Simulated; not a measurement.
# SiH₃ (doublet): correlated methods under varied settings at distance H1–H2 along a hydrogen transfer = 1.352 Å, part 2 of 2

Gaussian basis; the settings change from run to run. Earlier steps stand in the parts before.

## Step 8: CCSDT on UHF/def2-SVPD

The input, in.yaml:

```yaml
crystal:
  periodic: [false, false, false]
  atoms:
    - {symbol: H, position_ang: [-2.667728, 0.047936, 0.000000]}
    - {symbol: H, position_ang: [-1.315728, 0.047936, 0.000000]}
    - {symbol: Si, position_ang: [0.124272, 0.047936, 0.000000]}
    - {symbol: H, position_ang: [0.520707, -1.431577, 0.000000]}
basis:
  gaussian: {orbitals: def2-SVPD, fitting: {mean_field: def2-universal-jkfit}, point_charges: [{charge: -0.50, position_ang: [4.252, -0.114, -0.176]}]}
magnetization: {spin_polarized: true, initial_magnetization: 1}
correlation: {method: ccsdt, electrons: outside_noble_gas}
```

Started as:

```console
> dft run in.yaml --threads 1 --pin off --events-out ev --progress --plain --max-ram 2393MiB
```

Output:

```text
Functional definition: HF
  name "HF"
  cite "Fock, Z. Phys. 61, 126 (1930) doi:10.1007/BF01340294"
  parent pbe
  exchange = exact_x
  correlation = 0
182 factors; integrals over basis functions are off by at most 4.7e-1 eV
mean field evaluation 1: about -7900.6177 eV, gradient 8.7e0 eV
mean field evaluation 2: about -7901.7765 eV, gradient 3.9e0 eV
mean field evaluation 4: about -7902.2515 eV, gradient 1.1e0 eV
mean field evaluation 8: about -7902.3095 eV, gradient 4.7e-2 eV
mean field evaluation 16: about -7902.5532 eV, gradient 2.9e-6 eV
mean field evaluation 32: about -7902.3097 eV, gradient 4.3e-2 eV
mean field evaluation 64: about -7902.3541 eV, gradient 2.2e-1 eV
mean field evaluation 96: about -7902.5511 eV, gradient 4.4e-4 eV
mean field evaluation 128: about -7900.5012 eV, gradient 4.1e0 eV
mean field evaluation 160: about -7898.1480 eV, gradient 3.8e0 eV
mean field evaluation 192: about -7901.2437 eV, gradient 5.5e-4 eV
mean field evaluation 224: about -7898.5904 eV, gradient 3.6e0 eV
mean field evaluation 256: about -7901.2421 eV, gradient 1.8e-1 eV
mean field -7902.55319035 eV, -290.4134732026 hartree, gradient 2.9e-6 eV, S^2 1.320191; 11 other end points of the search recorded, 0 dependent functions left out
determinant -7902.55319035 eV, -290.4134732026 hartree, with singles and doubles -7905.74847579 eV, -290.5308977763 hartree
determinant -7902.55105430 eV, -290.4133947040 hartree, with singles and doubles -7905.74627745 eV, -290.5308169890 hartree
determinant -7902.35599378 eV, -290.4062263622 hartree, with singles and doubles -7905.33291972 eV, -290.5156263725 hartree
determinant -7901.71249427 eV, -290.3825781914 hartree, with singles and doubles -7905.04479255 eV, -290.5050378945 hartree
determinant -7901.24365082 eV, -290.3653485122 hartree, with singles and doubles -7904.55070064 eV, -290.4868803517 hartree
determinant -7900.55107706 eV, -290.3398968961 hartree, with singles and doubles -7905.30009642 eV, -290.5144201387 hartree
determinant -7902.55319035 eV, -290.4134732026 hartree, with singles and doubles -7905.82096834 eV, -290.5335618286 hartree
determinant -7902.55105430 eV, -290.4133947040 hartree, with singles and doubles -7905.82036298 eV, -290.5335395820 hartree
determinant -7902.35599378 eV, -290.4062263622 hartree, with singles and doubles -7905.36675245 eV, -290.5168697025 hartree
determinant -7900.55107706 eV, -290.3398968961 hartree, with singles and doubles -7905.30806950 eV, -290.5147131439 hartree
determinant -7902.30948084 eV, -290.4045170433 hartree, with singles and doubles -7905.85064168 eV, -290.5346523036 hartree
determinant -7900.73603952 eV, -290.3466941411 hartree, with singles and doubles -7905.42826529 eV, -290.5191302576 hartree
5 core orbitals not correlated: weight in the atoms' cores, before any rotation towards them, 1.000 or more for the frozen orbitals, at most 0.000 for the correlated occupied ones
reference -7902.55319035 eV, -290.4134732026 hartree; 4, 3 occupied and 39, 40 virtual orbitals, 182 factors
second order -2.32559747 eV of doubles, -0.00000000 eV of singles
cycle   1  -2.83554319 eV  change   -5.1e-1 eV  update   6.9e-2
cycle   2  -3.16431525 eV  change   -3.3e-1 eV  update   4.1e-2
cycle   3  -3.21812868 eV  change   -5.4e-2 eV  update   2.6e-2
cycle   4  -3.25708525 eV  change   -3.9e-2 eV  update   2.0e-2
cycle   5  -3.28875756 eV  change   -3.2e-2 eV  update   1.6e-2
cycle   6  -3.31767266 eV  change   -2.9e-2 eV  update   1.3e-2
cycle   7  -3.35355912 eV  change   -3.6e-2 eV  update   1.1e-2
cycle   8  -3.37740018 eV  change   -2.4e-2 eV  update   8.2e-3
cycle   9  -3.38538514 eV  change   -8.0e-3 eV  update   5.9e-3
cycle  10  -3.39449162 eV  change   -9.1e-3 eV  update   4.2e-3
cycle  11  -3.39765262 eV  change   -3.2e-3 eV  update   3.0e-3
cycle  12  -3.39654877 eV  change    1.1e-3 eV  update   2.0e-3
cycle  13  -3.39636151 eV  change    1.9e-4 eV  update   1.7e-3
cycle  14  -3.39608568 eV  change    2.8e-4 eV  update   1.5e-3
cycle  15  -3.39629404 eV  change   -2.1e-4 eV  update   1.4e-3
cycle  16  -3.39784795 eV  change   -1.6e-3 eV  update   1.2e-3
cycle  17  -3.39859827 eV  change   -7.5e-4 eV  update   9.9e-4
cycle  18  -3.39814780 eV  change    4.5e-4 eV  update   8.3e-4
cycle  19  -3.39765398 eV  change    4.9e-4 eV  update   5.9e-4
cycle  20  -3.39783949 eV  change   -1.9e-4 eV  update   3.6e-4
cycle  21  -3.39845973 eV  change   -6.2e-4 eV  update   2.4e-4
cycle  22  -3.39867987 eV  change   -2.2e-4 eV  update   1.2e-4
cycle  23  -3.39875004 eV  change   -7.0e-5 eV  update   6.2e-5
cycle  24  -3.39876006 eV  change   -1.0e-5 eV  update   3.5e-5
cycle  25  -3.39878446 eV  change   -2.4e-5 eV  update   2.1e-5
cycle  26  -3.39880333 eV  change   -1.9e-5 eV  update   1.2e-5
cycle  27  -3.39881368 eV  change   -1.0e-5 eV  update   8.5e-6
cycle  28  -3.39881720 eV  change   -3.5e-6 eV  update   5.8e-6
cycle  29  -3.39881817 eV  change   -9.6e-7 eV  update   4.0e-6
cycle  30  -3.39881938 eV  change   -1.2e-6 eV  update   2.7e-6
cycle  31  -3.39882194 eV  change   -2.6e-6 eV  update   2.3e-6
cycle  32  -3.39882427 eV  change   -2.3e-6 eV  update   1.9e-6
cycle  33  -3.39882565 eV  change   -1.4e-6 eV  update   1.6e-6
cycle  34  -3.39882664 eV  change   -1.0e-6 eV  update   1.3e-6
cycle  35  -3.39882702 eV  change   -3.8e-7 eV  update   1.1e-6
cycle  36  -3.39882714 eV  change   -1.2e-7 eV  update   8.6e-7
cycle  37  -3.39882703 eV  change    1.1e-7 eV  update   6.9e-7
cycle  38  -3.39882667 eV  change    3.6e-7 eV  update   5.9e-7
cycle  39  -3.39882595 eV  change    7.2e-7 eV  update   5.1e-7
cycle  40  -3.39882499 eV  change    9.6e-7 eV  update   4.4e-7
cycle  41  -3.39882418 eV  change    8.1e-7 eV  update   3.4e-7
cycle  42  -3.39882350 eV  change    6.8e-7 eV  update   2.4e-7
cycle  43  -3.39882331 eV  change    1.9e-7 eV  update   1.6e-7
Total energy: -7905.95201366 eV, -290.5383776553 hartree
```

It took 37 s on 1 thread of Intel Xeon Platinum 8259CL at 2.50GHz, shared host.

From the report: ⟨S²⟩ of the determinant 1.320 (pure doublet: 0.75); correlation -3.3988 eV; T1 0.141; largest double amplitude 0.16. The determinant is far from a pure spin state, so its energy mixes those of several spin states (harmless only where they are near-degenerate, as at dissociation).

## Step 9: CISD/6-31++G**

The input, in.yaml:

```yaml
crystal:
  periodic: [false, false, false]
  atoms:
    - {symbol: H, position_ang: [-2.667728, 0.047936, 0.000000]}
    - {symbol: H, position_ang: [-1.315728, 0.047936, 0.000000]}
    - {symbol: Si, position_ang: [0.124272, 0.047936, 0.000000]}
    - {symbol: H, position_ang: [0.520707, -1.431577, 0.000000]}
basis:
  gaussian: {orbitals: "6-31++G**", fitting: {mean_field: def2-universal-jkfit}, point_charges: [{charge: 1.00, position_ang: [3.072, 0.738, 0.725]}]}
magnetization: {spin_polarized: false, initial_magnetization: 1}
correlation: {active_space: {ras: {orbitals: [8, 1, 32], electrons: 17, max_holes: 2, max_particles: 2}, fixed_orbitals: true}}
accuracy: high
scf: {lower_state_search: light}
output: {forces: true}
```

Same command.

Output:

```text
Functional definition: HF
  name "HF"
  cite "Fock, Z. Phys. 61, 126 (1930) doi:10.1007/BF01340294"
  parent pbe
  exchange = exact_x
  correlation = 0
182 factors; integrals over basis functions are off by at most 4.0e-1 eV
mean field evaluation 1: about -7903.2140 eV, gradient 8.9e0 eV
mean field evaluation 2: about -7904.1956 eV, gradient 4.4e0 eV
mean field evaluation 4: about -7905.1043 eV, gradient 2.4e0 eV
mean field evaluation 8: about -7905.2417 eV, gradient 1.4e-1 eV
mean field evaluation 16: about -7903.8424 eV, gradient 3.2e0 eV
mean field -7905.24250736 eV, -290.5123037796 hartree, gradient 4.2e-8 eV, S^2 0.750000; 2 other end points of the search recorded, 0 dependent functions left out
reference -7905.24250736 eV, -290.5123037796 hartree; 9, 8 occupied and 32, 33 virtual orbitals, 182 factors
state -7908.40588300 eV, -290.6285556902 hartree
the calculation of the forces begins
Total energy: -7908.40588300 eV, -290.6285556902 hartree
Atom 0 at    -2.667728     0.047936     0.000000 Å, force    -0.506643    -0.010006     0.057976 eV/Å
Atom 1 at    -1.315728     0.047936     0.000000 Å, force    -1.177408    -0.159971    -0.381663 eV/Å
Atom 2 at     0.124272     0.047936     0.000000 Å, force     3.017975    -0.295027     0.744663 eV/Å
Atom 3 at     0.520707    -1.431577     0.000000 Å, force    -0.574903     0.510405    -0.118725 eV/Å
Dipole moment:    -0.688464    -0.153663    -0.120044 e Å
```

Run time: 35 s. Hardware: 1 thread of Intel Xeon Platinum 8259CL at 2.50GHz, shared host.

From the report: 169,641 determinants.

## Step 10: All runs side by side

 † marks a result that the program doubts.

```
                                         level         correlated  functions  energy (eV)    time
                                CISD/6-31++G**            valence         41   -7907.3261   4.3 s
                            NEVPT2(3,4)/STO-3G                all         12   -7813.7023  0.15 s
                        CCSDT(Q) on UHF/6-31G*  outside noble gas         25   -7906.9022   2.3 s
                     NEVPT4(SD)(1,2)/cc-pVDZ †  outside noble gas         33   -7908.0862  0.87 s
                                HF/6-31++G** †                            41   -7904.5633  0.94 s
           CCSD/def2-TZVP (on r2SCAN orbitals)  outside noble gas         55   -7908.6732    11 s
CCSDT on UHF/def2-SVPD (beside a point charge)  outside noble gas         48   -7905.9520    37 s
        CISD/6-31++G** (beside a point charge)                all         41   -7908.4059    35 s
```

## Step 11: What came out

The summary covers parts 1 to 2.

| quantity | value |
| --- | --- |
| runs | 8 |
| quickest | NEVPT2(3,4)/STO-3G, 0.15 s |
| slowest | CCSDT on UHF/def2-SVPD (beside a point charge), 37 s |

Total energies in different bases, with other cores or another treatment of relativity can't be set against each other. CCSDT on UHF/def2-SVPD (beside a point charge) took 247 times as long as NEVPT2(3,4)/STO-3G; the jobs differ in more than the method.
